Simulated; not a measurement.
# BH3+ (doublet): correlated methods under varied settings at distance B1–H3 = 1.452 Å

Aim: run BH3+ (doublet) at one geometry under a spread of methods and options, and see what each costs and gives.

Computed with an electronic-structure code, Gaussian basis. Level: the settings change from run to run.

20 further runs of the same task are left out: 1 for a mislabelled method, 1 for a known fault of the program, 15 that didn't finish, 3 set aside as unsound or not needed.

## Step 1: The geometry

The geometry derives from a PBE0/def2-TZVP stationary point (not a proven minimum). One bond is set to the value named and the two fragments are kept rigid.

4 atoms, charge 1, spin multiplicity 2.

Atoms are counted from 1 here; the program's logs count them from 0.

Bond lengths: B1–H2 1.276 Å, B1–H4 1.276 Å. Angles: H2–B1–H4 68.5°.

## Step 2: CCSD(T) on UHF/def2-TZVP

File in.yaml:

```yaml
crystal:
  periodic: [false, false, false]
  atoms:
    - {symbol: B, position_ang: [0.000000, 0.000000, 0.047902]}
    - {symbol: H, position_ang: [0.000000, 0.717784, -1.006844]}
    - {symbol: H, position_ang: [0.000000, 0.000000, 1.499902]}
    - {symbol: H, position_ang: [0.000000, -0.717784, -1.006844]}
basis:
  gaussian: {orbitals: def2-TZVP}
total_charge: 1
magnetization: {spin_polarized: true, initial_magnetization: 1}
correlation: {method: ccsd_t, electrons: outside_noble_gas, diis_vectors: 4}
```

The run is started by

```sh
$ dft run in.yaml --threads 1 --pin off --events-out ev --progress --plain --max-ram 2393MiB
```

What it wrote (excerpt; [...] marks lines left out):

```text
Functional definition: HF
  name "HF"
  cite "Fock, Z. Phys. 61, 126 (1930) doi:10.1007/BF01340294"
  parent pbe
[...]
342 factors; integrals over basis functions are off by at most 1.6e-3 eV
[...]
mean field -706.37903080 eV, -25.9589505811 hartree, gradient 3.5e-6 eV, S^2 0.763788; 1 other end points of the search recorded, 0 dependent functions left out
determinant -706.37903080 eV, -25.9589505811 hartree, with singles and doubles -709.24841816 eV, -26.0643986214 hartree
determinant -703.06186886 eV, -25.8370471282 hartree, with singles and doubles -705.97352446 eV, -25.9440484979 hartree
1 core orbitals not correlated: weight in the atoms' cores, before any rotation towards them, 1.000 or more for the frozen orbitals, at most 0.000 for the correlated occupied ones
reference -706.37903080 eV, -25.9589505811 hartree; 3, 2 occupied and 45, 46 virtual orbitals, 342 factors
second order -2.19882255 eV of doubles, -0.00000000 eV of singles
cycle   1  -2.79186887 eV  change   -1.8e-1 eV  update   1.7e-2
[...]
cycle   9  -2.80239179 eV  change   -8.3e-7 eV  update   3.4e-6
perturbative correction -0.05607050 eV, -0.0020605530 hartree
Total energy: -709.23749310 eV, -26.0639971329 hartree
```

Run time: 0.6 s. Hardware: 1 thread of Arm Neoverse V2, shared host.

From the report: ⟨S²⟩ of the determinant 0.764 (pure doublet: 0.75); correlation -2.8585 eV; T1 0.012; largest double amplitude 0.06.

## Step 3: CCSD(T) on ROHF/aug-cc-pVDZ

File in.yaml:

```yaml
crystal:
  periodic: [false, false, false]
  atoms:
    - {symbol: B, position_ang: [0.000000, 0.000000, 0.047902]}
    - {symbol: H, position_ang: [0.000000, 0.717784, -1.006844]}
    - {symbol: H, position_ang: [0.000000, 0.000000, 1.499902]}
    - {symbol: H, position_ang: [0.000000, -0.717784, -1.006844]}
basis:
  gaussian: {orbitals: aug-cc-pVDZ}
total_charge: 1
magnetization: {spin_polarized: false, initial_magnetization: 1}
hamiltonian: {pseudopotentials: {relativity: scalar}}
correlation: {method: ccsd_t, electrons: outside_noble_gas, diis_vectors: 12}
scf: {omitted_lower_state_checks: [cluster_reference]}
```

Same command.

What it wrote (excerpt; [...] marks lines left out):

```text
Functional definition: HF
  name "HF"
  cite "Fock, Z. Phys. 61, 126 (1930) doi:10.1007/BF01340294"
  parent pbe
[...]
480 factors; integrals over basis functions are off by at most 1.4e-3 eV
[...]
mean field -706.27684436 eV, -25.9551952985 hartree, gradient 1.4e-6 eV, S^2 0.750000; 0 other end points of the search recorded, 0 dependent functions left out
1 core orbitals not correlated: weight in the atoms' cores, before any rotation towards them, 1.000 or more for the frozen orbitals, at most 0.000 for the correlated occupied ones
reference -706.27684436 eV, -25.9551952985 hartree; 3, 2 occupied and 46, 47 virtual orbitals, 480 factors
second order -2.03315420 eV of doubles, -0.07380235 eV of singles
cycle   1  -2.54215387 eV  change   -4.3e-1 eV  update   4.8e-2
[...]
cycle  11  -2.72351835 eV  change    1.5e-6 eV  update   9.3e-7
perturbative correction -0.04709913 eV, -0.0017308610 hartree
Total energy: -709.04746184 eV, -26.0570136129 hartree
Relativity: scalar
Checks for a lower state left out: cluster_reference
```

It took 0.57 s on 1 thread of Arm Neoverse V2, shared host.

From the report: correlation -2.7706 eV; T1 0.019; largest double amplitude 0.04.

## Step 4: BCCD on ROHF/aug-cc-pVDZ

Edit in.yaml of step 3 so:

```diff
@@ -11,4 +11,2 @@
 magnetization: {spin_polarized: false, initial_magnetization: 1}
-hamiltonian: {pseudopotentials: {relativity: scalar}}
-correlation: {method: ccsd_t, electrons: outside_noble_gas, diis_vectors: 12}
-scf: {omitted_lower_state_checks: [cluster_reference]}
+correlation: {method: bccd, electrons: outside_noble_gas}
```

Launched as before.

What it wrote (excerpt; [...] marks lines left out):

```text
Functional definition: HF
  name "HF"
  cite "Fock, Z. Phys. 61, 126 (1930) doi:10.1007/BF01340294"
  parent pbe
[...]
480 factors; integrals over basis functions are off by at most 1.4e-3 eV
[...]
mean field -706.10296620 eV, -25.9488053942 hartree, gradient 1.4e-6 eV, S^2 0.750000; 1 other end points of the search recorded, 0 dependent functions left out
determinant -706.10296620 eV, -25.9488053942 hartree, with singles and doubles -708.86280520 eV, -26.0502276068 hartree
determinant -702.86855211 eV, -25.8299428685 hartree, with singles and doubles -705.55805962 eV, -25.9287804465 hartree
1 core orbitals not correlated: weight in the atoms' cores, before any rotation towards them, 1.000 or more for the frozen orbitals, at most 0.000 for the correlated occupied ones
reference -706.10296620 eV, -25.9488053942 hartree; 3, 2 occupied and 46, 47 virtual orbitals, 480 factors
second order -2.03302880 eV of doubles, -0.07379700 eV of singles
cycle   1  -2.71974257 eV  change   -1.3e-1 eV  update   1.5e-2
[...]
cycle   8  -2.72436791 eV  change    4.8e-7 eV  update   5.2e-6
Total energy: -708.82733411 eV, -26.0489240682 hartree
```

Wall time 0.87 s (1 thread of Arm Neoverse V2, shared host).

From the report: correlation -2.7244 eV; largest double amplitude 0.04.

## Step 5: HF/6-31++G**

Edit in.yaml of step 4 so:

```diff
@@ -8,5 +8,7 @@
 basis:
-  gaussian: {orbitals: aug-cc-pVDZ}
+  gaussian: {orbitals: "6-31++G**", fitting: {mean_field: def2-universal-jkfit}}
 total_charge: 1
 magnetization: {spin_polarized: false, initial_magnetization: 1}
-correlation: {method: bccd, electrons: outside_noble_gas}
+hamiltonian: {xc: hf}
+accuracy: high
+output: {orbitals: {seedname: orbitals}}
```

The command is unchanged.

What it wrote:

```text
Functional definition: HF
  name "HF"
  cite "Fock, Z. Phys. 61, 126 (1930) doi:10.1007/BF01340294"
  parent pbe
  exchange = exact_x
  correlation = 0
129 factors; integrals over basis functions are off by at most 3.8e-1 eV
mean field evaluation 1: about -705.5531 eV, gradient 9.1e0 eV
mean field evaluation 2: about -705.9647 eV, gradient 2.2e0 eV
mean field evaluation 4: about -705.9939 eV, gradient 5.8e-2 eV
mean field evaluation 8: about -705.9940 eV, gradient 2.4e-8 eV
mean field -705.99396526 eV, -25.9447996832 hartree, gradient 2.4e-8 eV, S^2 0.750000; 0 other end points of the search recorded, 0 dependent functions left out
reference -705.99396526 eV, -25.9447996832 hartree; 4, 3 occupied and 33, 34 virtual orbitals, 129 factors
Total energy: -705.99396526 eV, -25.9447996832 hartree
```

Wall time 0.06 s (1 thread of Arm Neoverse V2, shared host).

## Step 6: CISD/aug-cc-pVDZ

Edit in.yaml of step 5 so:

```diff
@@ -8,7 +8,6 @@
 basis:
-  gaussian: {orbitals: "6-31++G**", fitting: {mean_field: def2-universal-jkfit}}
+  gaussian: {orbitals: aug-cc-pVDZ}
 total_charge: 1
 magnetization: {spin_polarized: false, initial_magnetization: 1}
-hamiltonian: {xc: hf}
+correlation: {active_space: {ras: {orbitals: [3, 1, 46], electrons: 7, max_holes: 2, max_particles: 2}, fixed_orbitals: true}}
 accuracy: high
-output: {orbitals: {seedname: orbitals}}
```

Launched as before.

What it wrote:

```text
Functional definition: HF
  name "HF"
  cite "Fock, Z. Phys. 61, 126 (1930) doi:10.1007/BF01340294"
  parent pbe
  exchange = exact_x
  correlation = 0
939 factors; integrals over basis functions are off by at most 3.3e-9 eV
mean field evaluation 1: about -705.6572 eV, gradient 8.8e0 eV
mean field evaluation 2: about -705.6568 eV, gradient 8.8e0 eV
mean field evaluation 4: about -706.1023 eV, gradient 3.1e-1 eV
mean field evaluation 8: about -706.1030 eV, gradient 2.8e-5 eV
mean field -706.10296609 eV, -25.9488053902 hartree, gradient 2.0e-8 eV, S^2 0.750000; 0 other end points of the search recorded, 0 dependent functions left out
reference -706.10296609 eV, -25.9488053902 hartree; 4, 3 occupied and 46, 47 virtual orbitals, 939 factors
state -708.80949437 eV, -26.0482684699 hartree
Total energy: -708.80949437 eV, -26.0482684699 hartree
```

Run time: 1.2 s. Hardware: 1 thread of Arm Neoverse V2, shared host.

From the report: 15,656 determinants.

## Step 7: NEVPT4(SD)(3,2)/cc-pVDZ

Edit in.yaml of step 6 so:

```diff
@@ -8,6 +8,5 @@
 basis:
-  gaussian: {orbitals: aug-cc-pVDZ}
+  gaussian: {orbitals: cc-pVDZ}
 total_charge: 1
 magnetization: {spin_polarized: false, initial_magnetization: 1}
-correlation: {active_space: {ras: {orbitals: [3, 1, 46], electrons: 7, max_holes: 2, max_particles: 2}, fixed_orbitals: true}}
-accuracy: high
+correlation: {method: fic_nevpt4_sd, electrons: all, active_space: {window: {electrons: 3, orbitals: 2}}}
```

Launched as before.

What it wrote:

```text
Functional definition: HF
  name "HF"
  cite "Fock, Z. Phys. 61, 126 (1930) doi:10.1007/BF01340294"
  parent pbe
  exchange = exact_x
  correlation = 0
262 factors; integrals over basis functions are off by at most 1.1e-3 eV
mean field evaluation 1: about -705.6619 eV, gradient 8.4e0 eV
mean field evaluation 2: about -705.6618 eV, gradient 8.4e0 eV
mean field evaluation 4: about -706.0671 eV, gradient 2.6e-1 eV
mean field evaluation 8: about -706.0675 eV, gradient 1.1e-5 eV
mean field -706.06753425 eV, -25.9475032938 hartree, gradient 7.1e-7 eV, S^2 0.750000; 0 other end points of the search recorded, 0 dependent functions left out
reference -706.06753425 eV, -25.9475032938 hartree; 4, 3 occupied and 25, 26 virtual orbitals, 262 factors
state -706.06753425 eV, -25.9475032938 hartree
state -706.06753425 eV, -25.9475032938 hartree; corrected -708.73088667 eV, -26.0453796899 hartree
WARN: 1 active orbitals are nearly empty or full. The corrections depend on them more than the energy does, and are more stable in an active space without them
Total energy: -708.73088667 eV, -26.0453796899 hartree
```

Wall time 0.21 s (1 thread of Arm Neoverse V2, shared host).

From the report: 1 determinant; active occupations 2.00, 1.00. The report marks this result as in doubt.

## Step 8: CCSDT/6-31G*

File in.yaml:

```yaml
crystal:
  periodic: [false, false, false]
  atoms:
    - {symbol: B, position_ang: [0.000000, 0.000000, 0.047902]}
    - {symbol: H, position_ang: [0.000000, 0.717784, -1.006844]}
    - {symbol: H, position_ang: [0.000000, 0.000000, 1.499902]}
    - {symbol: H, position_ang: [0.000000, -0.717784, -1.006844]}
basis:
  gaussian: {orbitals: "6-31G*"}
total_charge: 1
magnetization: {spin_polarized: true, initial_magnetization: 1}
hamiltonian: {xc: {name: r2SCAN}}
correlation: {method: ccsdt, electrons: valence}
accuracy: high
scf: {lower_state_search: off}
```

Same command.

What it wrote (excerpt; [...] marks lines left out):

```text
Functional definition: r2SCAN
  name "r2SCAN"
  cite "Furness, Kaplan, Ning, Perdew & Sun, J. Phys. Chem. Lett. 11, 8208 (2020) doi:10.1021/acs.jpclett.0c02405"
  cite "Furness, Kaplan, Ning, Perdew & Sun, J. Phys. Chem. Lett. 11, 9248 (2020) doi:10.1021/acs.jpclett.0c03077"
  parent r2scan
[...]
416 factors; integrals over basis functions are off by at most 4.9e-9 eV
[...]
mean field -710.51420861 eV, -26.1109155626 hartree, gradient 6.7e-8 eV, S^2 0.757113; 0 other end points of the search recorded, 0 dependent functions left out
1 core orbitals not correlated: weight in the atoms' cores, before any rotation towards them, 1.000 or more for the frozen orbitals, at most 0.000 for the correlated occupied ones
reference -705.80539979 eV, -25.9378700302 hartree; 3, 2 occupied and 17, 18 virtual orbitals, 416 factors
second order -1.70966134 eV of doubles, -0.05738391 eV of singles
cycle   1  -2.11591538 eV  change   -3.5e-1 eV  update   4.8e-2
[...]
cycle  20  -2.32717528 eV  change  -2.1e-10 eV  update  4.7e-10
Total energy: -708.13257507 eV, -26.0233921442 hartree
Checks for a lower state left out: stability, starts, cluster_reference, orbital_swaps, neighbouring_geometries, increment
```

It took 1.9 s on 1 thread of Arm Neoverse V2, shared host.

From the report: ⟨S²⟩ of the determinant 0.757 (pure doublet: 0.75); correlation -2.3272 eV; T1 0.010; largest double amplitude 0.08. The orbitals are Kohn-Sham ones, so correlation energy and T1 don't compare with those on Hartree-Fock orbitals.

## Step 9: CCSD on ROHF/aug-cc-pVDZ

File in.yaml:

```yaml
crystal:
  periodic: [false, false, false]
  atoms:
    - {symbol: B, position_ang: [0.000000, 0.000000, 0.047902]}
    - {symbol: H, position_ang: [0.000000, 0.717784, -1.006844]}
    - {symbol: H, position_ang: [0.000000, 0.000000, 1.499902]}
    - {symbol: H, position_ang: [0.000000, -0.717784, -1.006844]}
basis:
  gaussian: {orbitals: aug-cc-pVDZ}
total_charge: 1
magnetization: {spin_polarized: false, initial_magnetization: 1}
correlation: {method: ccsd, electrons: outside_noble_gas}
```

Same command.

What it wrote (excerpt; [...] marks lines left out):

```text
Functional definition: HF
  name "HF"
  cite "Fock, Z. Phys. 61, 126 (1930) doi:10.1007/BF01340294"
  parent pbe
[...]
480 factors; integrals over basis functions are off by at most 1.4e-3 eV
[...]
mean field -706.10296620 eV, -25.9488053942 hartree, gradient 1.4e-6 eV, S^2 0.750000; 1 other end points of the search recorded, 0 dependent functions left out
determinant -706.10296620 eV, -25.9488053942 hartree, with singles and doubles -708.86280520 eV, -26.0502276068 hartree
determinant -702.86855211 eV, -25.8299428685 hartree, with singles and doubles -705.55805962 eV, -25.9287804465 hartree
1 core orbitals not correlated: weight in the atoms' cores, before any rotation towards them, 1.000 or more for the frozen orbitals, at most 0.000 for the correlated occupied ones
reference -706.10296620 eV, -25.9488053942 hartree; 3, 2 occupied and 46, 47 virtual orbitals, 480 factors
second order -2.03302880 eV of doubles, -0.07379700 eV of singles
cycle   1  -2.71608052 eV  change   -1.3e-1 eV  update   1.5e-2
[...]
cycle   9  -2.72333028 eV  change    1.6e-8 eV  update   2.6e-6
Total energy: -708.82629648 eV, -26.0488859361 hartree
```

It took 0.66 s on 1 thread of Arm Neoverse V2, shared host.

From the report: correlation -2.7233 eV; T1 0.019; largest double amplitude 0.04.

## Step 10: CCSD on ROHF/6-31G

Edit in.yaml of step 9 so:

```diff
@@ -8,5 +8,7 @@
 basis:
-  gaussian: {orbitals: aug-cc-pVDZ}
+  gaussian: {orbitals: 6-31G}
 total_charge: 1
 magnetization: {spin_polarized: false, initial_magnetization: 1}
-correlation: {method: ccsd, electrons: outside_noble_gas}
+correlation: {method: ccsd, electrons: valence, diis_vectors: 2}
+accuracy: high
+scf: {omitted_lower_state_checks: [cluster_reference]}
```

Launched as before.

What it wrote (excerpt; [...] marks lines left out):

```text
Functional definition: HF
  name "HF"
  cite "Fock, Z. Phys. 61, 126 (1930) doi:10.1007/BF01340294"
  parent pbe
[...]
350 factors; integrals over basis functions are off by at most 3.6e-9 eV
[...]
mean field -705.34896344 eV, -25.9210963037 hartree, gradient 1.2e-8 eV, S^2 0.750000; 0 other end points of the search recorded, 0 dependent functions left out
1 core orbitals not correlated: weight in the atoms' cores, before any rotation towards them, 1.000 or more for the frozen orbitals, at most 0.000 for the correlated occupied ones
reference -705.34896344 eV, -25.9210963037 hartree; 3, 2 occupied and 11, 12 virtual orbitals, 350 factors
second order -1.28069123 eV of doubles, -0.03514636 eV of singles
cycle   1  -1.66190217 eV  change   -3.4e-1 eV  update   4.9e-2
[...]
cycle  24  -1.84973637 eV  change  -9.1e-11 eV  update  3.2e-10
Total energy: -707.19869981 eV, -25.9890728616 hartree
Checks for a lower state left out: cluster_reference
```

Wall time 0.18 s (1 thread of Arm Neoverse V2, shared host).

From the report: correlation -1.8497 eV; T1 0.017; largest double amplitude 0.08.

## Step 11: All runs side by side

Where basis and cores are those of an earlier FCI/aug-cc-pVDZ run (-708.8890 eV), and the state is the same kind, the miss against it is given. † marks a result that the program doubts.

```
                                       level         correlated  functions  energy (eV)  from FCI (meV)    time
                    CCSD(T) on UHF/def2-TZVP  outside noble gas         49    -709.2375                   0.6 s
CCSD(T) on ROHF/aug-cc-pVDZ (relativity set)  outside noble gas         50    -709.0475                  0.57 s
                    BCCD on ROHF/aug-cc-pVDZ  outside noble gas         50    -708.8273            61.7  0.87 s
                                HF/6-31++G**                            37    -705.9940                  0.06 s
                            CISD/aug-cc-pVDZ                all         50    -708.8095                   1.2 s
                   NEVPT4(SD)(3,2)/cc-pVDZ †                all         29    -708.7309                  0.21 s
           CCSDT/6-31G* (on r2SCAN orbitals)            valence         21    -708.1326                   1.9 s
                    CCSD on ROHF/aug-cc-pVDZ  outside noble gas         50    -708.8263            62.8  0.66 s
                          CCSD on ROHF/6-31G            valence         15    -707.1987                  0.18 s
```

## Step 12: Results

| quantity | value |
| --- | --- |
| runs | 9 |
| quickest | HF/6-31++G**, 0.06 s |
| slowest | CCSDT/6-31G* (on r2SCAN orbitals), 1.9 s |

In words: Total energies in different bases, with other cores or another treatment of relativity can't be set against each other. CCSDT/6-31G* (on r2SCAN orbitals) took 32 times as long as HF/6-31++G**; the jobs differ in more than the method. Among the correlated runs with a miss given, it spans +62 to +63 meV.
